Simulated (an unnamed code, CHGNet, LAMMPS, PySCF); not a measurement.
# Cubic BN, cohesive energy

Reference value: 6.76 eV/atom (measured, static lattice: zero-point vibration energy added; as tabulated in Mejia-Rodriguez and Trickey (2018), arXiv:1807.09216).

| level (code) | value (eV/atom) | cell (Å³/atom) |
|---|---|---|
| ExTeP BN.extep (LAMMPS) | 6.74 | 5.63 |
| CHGNet 0.3.0 | 6.64 | 5.94 |
| LDA (unnamed code) | ? | 5.74 |
| PBE (PySCF) | 6.92 ± 0.05 | 5.96 |
| PBE-D3(BJ) (unnamed code) | 7.15 | 5.86 |
| PBE0 (unnamed code) | 6.84 | 5.82 |
| Hartree–Fock (PySCF) | ? | 5.81 |
| MP2 (PySCF) | ? | 5.81 |
| CCSD (PySCF) | 6.80 ± 0.1 | 5.81 |

Problem. Fill in the missing entries.

Solution. 
- LDA (unnamed code), value (eV/atom): 8.05
- Hartree–Fock (PySCF), value (eV/atom): 4.82 ± 0.09
- MP2 (PySCF), value (eV/atom): 7.29 ± 0.1

Errors against the reference: ExTeP BN.extep -0.02 eV/atom, CHGNet 0.3.0 -0.12 eV/atom, LDA +1.29 eV/atom, PBE +0.16 eV/atom, PBE-D3(BJ) +0.39 eV/atom, PBE0 +0.08 eV/atom, Hartree–Fock -1.94 eV/atom, MP2 +0.53 eV/atom, CCSD +0.04 eV/atom.

Leaving aside ExTeP BN.extep (such potentials are often fitted to it), CHGNet 0.3.0 (doubt noted below): Closest of the ranked levels: CCSD (+0.04 eV/atom) and PBE0 (+0.08 eV/atom), whose order the bar of ±0.1 eV/atom on CCSD leaves open. Farthest off among them: Hartree–Fock (-1.94 eV/atom). Within 0.3 eV/atom: PBE, PBE0, CCSD.

A ± on a computed value is a rough bar: the spread of its extrapolation, a floor set from checks against published values, or a statistical error. CHGNet 0.3.0: free atoms can lie outside what these potentials were trained on. CHGNet 0.3.0: the energies of CHGNet 0.3.0 can hold anion corrections fitted to measured formation enthalpies. Each level is taken at its own relaxed cell. Cutoffs and k meshes differ between the levels. The unnamed code's density-functional and Hartree–Fock values are scalar-relativistic unless marked +SOC, with PAW data made under PBE.

Empirical potentials (ExTeP BN.extep) are fitted to chosen data: where that held the value shown, agreement is built in, and what lay outside the fit can be far off. Machine-learned potentials (CHGNet 0.3.0) are trained on DFT data: a solid inside that data is no test of them.

Differences are worked out from the printed values.
